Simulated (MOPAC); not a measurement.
Job for MOPAC: PM6 on CH4 (SMILES C).

```
PM6 1SCF PRECISE CHARGE=0 THREADS=1
CH4

C     -0.01156327 1    -0.11300561 1     2.89011550 1
H      0.99656198 1     0.20099050 1     2.62119214 1
H     -0.67512044 1     0.75185024 1     2.89035600 1
H     -0.37225496 1    -0.85410555 1     2.17801605 1
H      0.00284445 1    -0.54893085 1     3.88768074 1
```

It printed:

```
*******************************************************************************
 **                                                                           **
 **                              MOPAC v23.2.5                                **
 **                                                                           **
 *******************************************************************************
 ** MOPAC's Digital Object Identifier: https://doi.org/10.5281/zenodo.6511958 **
 **                                                                           **
 ** Please cite the open-source release paper for use of this MOPAC version:  **
 ** J. E. Moussa and J. J. P. Stewart (2026)                                  **
 ** MOPAC: An open-source semiempirical molecular orbital program             **
 ** J. Open Source Softw., 11(119), 8025, https://doi.org/10.21105/joss.08025 **
 *******************************************************************************

                              PM6 CALCULATION RESULTS

 *******************************************************************************
 *  PM6        - The PM6 Hamiltonian to be used
 *
 *
 *
 *                 CHARGE ON SYSTEM = 0
 *
 *
 *
 *  PRECISE    - TIGHTER CRITERIA TO BE USED
 *  1SCF       - DO 1 SCF AND THEN STOP
 *  THREADS=1  - MULTI-THREADING NOT USED
 *  T=         - A TIME OF 172800.0 SECONDS REQUESTED
 *  DUMP=N     - RESTART FILE WRITTEN EVERY 7200.0 SECONDS REQUESTED
 *******************************************************************************
PM6 1SCF PRECISE CHARGE=0 THREADS=1
 CH4

   ATOM   CHEMICAL          X               Y               Z
  NUMBER   SYMBOL      (ANGSTROMS)     (ANGSTROMS)     (ANGSTROMS)

     1       C         -0.01156327  *  -0.11300561  *   2.89011550  *
     2       H          0.99656198  *   0.20099050  *   2.62119214  *
     3       H         -0.67512044  *   0.75185024  *   2.89035600  *
     4       H         -0.37225496  *  -0.85410555  *   2.17801605  *
     5       H          0.00284445  *  -0.54893085  *   3.88768074  *



          CARTESIAN COORDINATES

    NO.       ATOM           X           Y           Z

     1         C         -0.0116     -0.1130      2.8901
     2         H          0.9966      0.2010      2.6212
     3         H         -0.6751      0.7519      2.8904
     4         H         -0.3723     -0.8541      2.1780
     5         H          0.0028     -0.5489      3.8877

 General Reference for PM6:
 "Optimization of Parameters for Semiempirical Methods V: Modification of NDDO Approximations
 and Application to 70 Elements", J. J. P. Stewart, J. Mol. Mod., 13, 1173-1213 (2007)
 URL: https://link.springer.com/article/10.1007/s00894-007-0233-4

           Empirical Formula: C H4  =     5 atoms



      MOLECULAR POINT GROUP   :   C1


      RHF CALCULATION, NO. OF DOUBLY OCCUPIED LEVELS = 4


 -------------------------------------------------------------------------------
 PM6 1SCF PRECISE CHARGE=0 THREADS=1
 CH4



     1SCF WAS SPECIFIED, SO BFGS WAS NOT USED
     SCF FIELD WAS ACHIEVED


                              PM6 CALCULATION
                                                       MOPAC v23.2.5 Linux




          FINAL HEAT OF FORMATION =        -12.24870 KCAL/MOL =     -51.24855 KJ/MOL


          COSMO AREA              =         54.85 SQUARE ANGSTROMS
          COSMO VOLUME            =         36.79 CUBIC ANGSTROMS

          IONIZATION POTENTIAL    =         13.619704 EV
          HOMO LUMO ENERGIES (EV) =        -13.620  5.984
          NO. OF FILLED LEVELS    =          4
          MOLECULAR WEIGHT        =         16.0426         POINT GROUP:  C1

          MOLECULAR DIMENSIONS (Angstroms)

            Atom       Atom       Distance
            H     4    H     2     1.78418
            H     3    H     5     1.77379
            H     3    H     2     1.25793


          SCF CALCULATIONS        =          1





   ATOM   CHEMICAL          X               Y               Z
  NUMBER   SYMBOL      (ANGSTROMS)     (ANGSTROMS)     (ANGSTROMS)

     1       C         -0.01156327  *  -0.11300561  *   2.89011550  *
     2       H          0.99656198  *   0.20099050  *   2.62119214  *
     3       H         -0.67512044  *   0.75185024  *   2.89035600  *
     4       H         -0.37225496  *  -0.85410555  *   2.17801605  *
     5       H          0.00284445  *  -0.54893085  *   3.88768074  *

                             CARTESIAN COORDINATES

   1    C       -0.011563270    -0.113005610     2.890115500
   2    H        0.996561980     0.200990500     2.621192140
   3    H       -0.675120440     0.751850240     2.890356000
   4    H       -0.372254960    -0.854105550     2.178016050
   5    H        0.002844450    -0.548930850     3.887680740


           Empirical Formula: C H4  =     5 atoms



      MOLECULAR POINT GROUP   :   C1


                  EIGENVALUES
 -25.09249 -13.66447 -13.64480 -13.61970   5.98358   5.99461   6.00716   7.21220


              NET ATOMIC CHARGES AND DIPOLE CONTRIBUTIONS

  ATOM NO.   TYPE          CHARGE      No. of ELECS.   s-Pop       p-Pop
    1          C          -0.654529        4.6545     1.07944     3.57509
    2          H           0.163816        0.8362     0.83618
    3          H           0.163657        0.8363     0.83634
    4          H           0.163954        0.8360     0.83605
    5          H           0.163101        0.8369     0.83690
 DIPOLE           X         Y         Z       TOTAL
 POINT-CHG.    -0.001     0.002     0.009     0.010
 HYBRID        -0.001     0.000     0.008     0.008
 SUM           -0.002     0.002     0.017     0.017


          ATOMIC ORBITAL ELECTRON POPULATIONS

     Atom    s        px        py        pz
    1  C   1.07944   1.19133   1.19136   1.19239
    2  H   0.83618
    3  H   0.83634
    4  H   0.83605
    5  H   0.83690

 **********************
 *                    *
 * JOB ENDED NORMALLY *
 *                    *
 **********************




 == MOPAC DONE ==
```

The run finished.

Cost: about 0.020 core-seconds (a rough figure).
